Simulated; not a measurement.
In r²SCAN in a plane-wave PAW code, SiC in the 4H polytype structure (P6_3mc) relaxes to a = 3.078 Å, c = 10.076 Å. Si on 2a has 4 nearest neighbours from 1.88 Å (tetrahedral); Si on 2b has 4 nearest neighbours from 1.89 Å (tetrahedral); C on 2a has 4 nearest neighbours from 1.89 Å (tetrahedral); C on 2b has 4 nearest neighbours from 1.88 Å (tetrahedral). Against the elements it lies at -0.30 eV/atom, with no fitted shifts.

The Kohn–Sham gap is 2.60 eV (indirect). The valence maximum lies at Γ and the conduction minimum at M (3 equivalent valleys). The screened hybrid HSE06 puts the gap at 3.14 eV. The electron mass is 0.28, 0.31, 0.54 mₑ (principal values).

The bulk modulus is 227 GPa. The relaxed-ion elastic constants in GPa are C11 = 526, C12 = 109, C13 = 51.0, C33 = 575, C44 = 172. The elastic constants imply a Debye temperature near 1190 K. Perturbation theory gives ε∞ = 6.53 (xx = yy), 6.79 (zz). Letting the ions move raises it to ε0 = 9.75 (xx = yy), 10.4 (zz). Born charges are Si +2.68 to +2.78, C -2.73 e. The phonon dispersion is stable (no imaginary branch). Without the LO–TO term the highest mode at Γ lies at 929 cm⁻¹. Bader charges are Si +2.87 to +2.88, C -2.88 e.

Measured, for comparison: gap (eV) 3.26 [temperature not stated; as given in Daiki Deguchi, Kazunori Sato, Hiori Kino et al., Japanese Journal of Applied Physics (2016), arXiv:1512.06930] against 2.60; HSE06 3.14. The calculation is for a static lattice.

The cell was relaxed with r²SCAN under the symmetry of its start. The references are the lowest solids computed at this level, not always the standard phases.

Potentials: the later of the program's two PAW sets.
